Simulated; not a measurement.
# SiCP+ (singlet): correlated methods under varied settings

What do other methods and options give for SiCP+ (singlet) at this geometry, and how long do they take?

Method: the settings change from run to run; program: unnamed code, Gaussian basis.

22 further runs of the same task are left out: 11 that didn't finish, 11 set aside as unsound or not needed.

## 1. The geometry

The geometry is a PBE0/def2-TZVP stationary point (not a proven minimum) of the parent state, kept for this charge and spin.

3 atoms, charge 1, spin multiplicity 1.

Atoms are counted from 1 here; the program's logs count them from 0.

Bond lengths: P1–C2 1.580 Å, C2–Si3 1.754 Å. Angles: P1–C2–Si3 180.0°.

## 2. CCSD(T) on UHF/def2-SVPD

Input file in.yaml:

```yaml
crystal:
  periodic: [false, false, false]
  atoms:
    - {symbol: P, position_ang: [0.000000, 0.000000, -1.637933]}
    - {symbol: C, position_ang: [0.000000, 0.000000, -0.058233]}
    - {symbol: Si, position_ang: [0.000000, 0.000000, 1.696167]}
basis:
  gaussian: {orbitals: def2-SVPD}
total_charge: 1
magnetization: {spin_polarized: true, initial_magnetization: 0}
correlation: {method: ccsd_t, electrons: valence}
```

Started as:

```bash
$ dft run in.yaml --threads 1 --pin off --events-out ev --progress --plain --max-ram 2393MiB
```

What it wrote, cut to the lines that bear on the results:

```text
Functional definition: HF
  name "HF"
  cite "Fock, Z. Phys. 61, 126 (1930) doi:10.1007/BF01340294"
  parent pbe
[...]
647 factors; integrals over basis functions are off by at most 6.8e-4 eV
[...]
mean field -18148.96082105 eV, -666.9620083663 hartree, gradient 1.7e-6 eV, S^2 0.526237; 18 other end points of the search recorded, 0 dependent functions left out
determinant -18148.96082105 eV, -666.9620083663 hartree, with singles and doubles -18157.68167308 eV, -667.2824937671 hartree
determinant -18146.67010477 eV, -666.8778260954 hartree, with singles and doubles -18154.47029989 eV, -667.1644779790 hartree
determinant -18146.23109266 eV, -666.8616926982 hartree, with singles and doubles -18154.53377430 eV, -667.1668106206 hartree
determinant -18145.47841399 eV, -666.8340322672 hartree, with singles and doubles -18154.05954085 eV, -667.1493828627 hartree
determinant -18148.84206294 eV, -666.9576440861 hartree, with singles and doubles -18157.72698087 eV, -667.2841587977 hartree
11 core orbitals not correlated: weight in the atoms' cores, before any rotation towards them, 1.000 or more for the frozen orbitals, at most 0.000 for the correlated occupied ones
reference -18148.96082105 eV, -666.9620083663 hartree; 6, 6 occupied and 51, 51 virtual orbitals, 647 factors
second order -7.38024473 eV of doubles, -0.00000000 eV of singles
cycle   1  -8.70556881 eV  change   -9.8e-2 eV  update   2.2e-2
[...]
cycle  10  -8.73255011 eV  change   -1.2e-6 eV  update   1.2e-5
perturbative correction -0.53228515 eV, -0.0195611186 hartree
Total energy: -18158.22565632 eV, -667.3024847824 hartree
```

Wall time 52 s (1 thread of AMD EPYC, shared host).

From the report: ⟨S²⟩ of the determinant 0.526 (pure singlet: 0.00); correlation -9.2648 eV; T1 0.079; largest double amplitude 0.07. The determinant is far from a pure spin state, so its energy mixes those of several spin states (harmless only where they are near-degenerate, as at dissociation).

## 3. HF/6-31G*

Input file in.yaml:

```yaml
crystal:
  periodic: [false, false, false]
  atoms:
    - {symbol: P, position_ang: [0.000000, 0.000000, -1.637933]}
    - {symbol: C, position_ang: [0.000000, 0.000000, -0.058233]}
    - {symbol: Si, position_ang: [0.000000, 0.000000, 1.696167]}
basis:
  gaussian: {orbitals: "6-31G*"}
total_charge: 1
magnetization: {spin_polarized: false}
hamiltonian: {xc: hf}
output: {orbitals: {seedname: orbitals}}
```

The command is unchanged.

What it wrote:

```text
Functional definition: HF
  name "HF"
  cite "Fock, Z. Phys. 61, 126 (1930) doi:10.1007/BF01340294"
  parent pbe
  exchange = exact_x
  correlation = 0
476 factors; integrals over basis functions are off by at most 1.3e-3 eV
mean field evaluation 1: about -18148.9062 eV, gradient 4.5e1 eV
mean field evaluation 2: about -18149.1427 eV, gradient 4.4e1 eV
mean field evaluation 4: about -18154.0666 eV, gradient 5.1e0 eV
mean field evaluation 8: about -18154.1832 eV, gradient 4.5e-1 eV
mean field evaluation 16: about -18136.5857 eV, gradient 4.7e1 eV
mean field evaluation 32: about -18153.9261 eV, gradient 1.6e0 eV
mean field -18154.18403465 eV, -667.1539579256 hartree, gradient 2.4e-5 eV, S^2 0.000000; 0 other end points of the search recorded, 0 dependent functions left out
reference -18154.18403465 eV, -667.1539579256 hartree; 17, 17 occupied and 36, 36 virtual orbitals, 476 factors
Total energy: -18154.18403465 eV, -667.1539579256 hartree
```

Wall time 1.3 s (1 thread of AMD EPYC, shared host).

## 4. BCCD(T) on RHF/6-31++G**

in.yaml: that of step 3 with these lines changed.

```diff
@@ -7,6 +7,7 @@
 basis:
-  gaussian: {orbitals: "6-31G*"}
+  gaussian: {orbitals: "6-31++G**"}
 total_charge: 1
 magnetization: {spin_polarized: false}
-hamiltonian: {xc: hf}
-output: {orbitals: {seedname: orbitals}}
+correlation: {method: bccd_t, electrons: outside_noble_gas}
+scf: {lower_state_search: off}
+output: {forces: true}
```

Launched as before.

What it wrote, cut to the lines that bear on the results:

```text
Functional definition: HF
  name "HF"
  cite "Fock, Z. Phys. 61, 126 (1930) doi:10.1007/BF01340294"
  parent pbe
[...]
556 factors; integrals over basis functions are off by at most 7.3e-4 eV
[...]
mean field -18154.26587261 eV, -667.1569654151 hartree, gradient 2.1e-6 eV, S^2 0.000000; 0 other end points of the search recorded, 0 dependent functions left out; unrestricted orbitals would lower it
11 core orbitals not correlated: weight in the atoms' cores, before any rotation towards them, 1.000 or more for the frozen orbitals, at most 0.000 for the correlated occupied ones
reference -18154.26587261 eV, -667.1569654151 hartree; 6, 6 occupied and 48, 48 virtual orbitals, 556 factors
second order -7.90804570 eV of doubles, -0.00000000 eV of singles
cycle   1  -8.02213489 eV  change   -1.1e-1 eV  update   1.1e-1
[...]
cycle  12  -8.50804960 eV  change   -1.2e-6 eV  update   1.2e-6
perturbative correction -0.56186041 eV, -0.0206479891 hartree
[...]
Total energy: -18163.33578262 eV, -667.4902784602 hartree
Atom 0 at     0.000000     0.000000    -1.637933 Å, force     0.000000     0.000000    -0.203575 eV/Å
Atom 1 at     0.000000     0.000000    -0.058233 Å, force    -0.000000    -0.000000    -0.347609 eV/Å
Atom 2 at     0.000000     0.000000     1.696167 Å, force    -0.000000     0.000000     0.551183 eV/Å
Dipole moment:     0.000000    -0.000000     0.384427 e Å
Checks for a lower state left out: starts, cluster_reference, orbital_swaps, neighbouring_geometries, increment
```

Wall time 9.5 s (1 thread of AMD EPYC, shared host).

From the report: correlation -9.0699 eV; largest double amplitude 0.07.

## 5. BCCD(T)/aug-cc-pVDZ

Input file in.yaml:

```yaml
crystal:
  periodic: [false, false, false]
  atoms:
    - {symbol: P, position_ang: [0.000000, 0.000000, -1.637933]}
    - {symbol: C, position_ang: [0.000000, 0.000000, -0.058233]}
    - {symbol: Si, position_ang: [0.000000, 0.000000, 1.696167]}
basis:
  gaussian: {orbitals: aug-cc-pVDZ}
total_charge: 1
magnetization: {spin_polarized: false}
hamiltonian: {xc: {name: r2SCAN}}
correlation: {method: bccd_t, electrons: valence}
accuracy: high
```

Same command.

What it wrote, cut to the lines that bear on the results:

```text
Functional definition: r2SCAN
  name "r2SCAN"
  cite "Furness, Kaplan, Ning, Perdew & Sun, J. Phys. Chem. Lett. 11, 8208 (2020) doi:10.1021/acs.jpclett.0c02405"
  cite "Furness, Kaplan, Ning, Perdew & Sun, J. Phys. Chem. Lett. 11, 9248 (2020) doi:10.1021/acs.jpclett.0c03077"
  parent r2scan
[...]
1346 factors; integrals over basis functions are off by at most 3.2e-9 eV
[...]
mean field -18190.40173742 eV, -668.4849339529 hartree, gradient 4.7e-8 eV, S^2 0.000000; 0 other end points of the search recorded, 0 dependent functions left out
11 core orbitals not correlated: weight in the atoms' cores, before any rotation towards them, 1.000 or more for the frozen orbitals, at most 0.000 for the correlated occupied ones
reference -18154.65746866 eV, -667.1713563044 hartree; 6, 6 occupied and 60, 60 virtual orbitals, 1346 factors
second order -8.80976656 eV of doubles, -0.31988148 eV of singles
cycle   1  -8.73424107 eV  change    3.9e-1 eV  update   1.2e-1
[...]
cycle  22  -9.28922941 eV  change  -8.1e-10 eV  update   1.0e-9
perturbative correction -0.59119275 eV, -0.0217259328 hartree
Total energy: -18164.53789082 eV, -667.5344551215 hartree
```

It took 28 s on 1 thread of AMD EPYC, shared host; peak memory 0.35 GiB.

From the report: correlation -9.8804 eV; largest double amplitude 0.07.

## 6. All runs side by side

```
                                   level         correlated  functions  energy (eV)   time
                CCSD(T) on UHF/def2-SVPD            valence         68  -18158.2257   52 s
                               HF/6-31G*                            53  -18154.1840  1.3 s
                BCCD(T) on RHF/6-31++G**  outside noble gas         65  -18163.3358  9.5 s
BCCD(T)/aug-cc-pVDZ (on r2SCAN orbitals)            valence         77  -18164.5379   28 s
```

## 7. What came out

| quantity | value |
| --- | --- |
| runs | 4 |
| quickest | HF/6-31G*, 1.3 s |
| slowest | CCSD(T) on UHF/def2-SVPD, 52 s |

Total energies in different bases, with other cores or another treatment of relativity can't be set against each other. CCSD(T) on UHF/def2-SVPD took 39 times as long as HF/6-31G*; the jobs differ in more than the method.
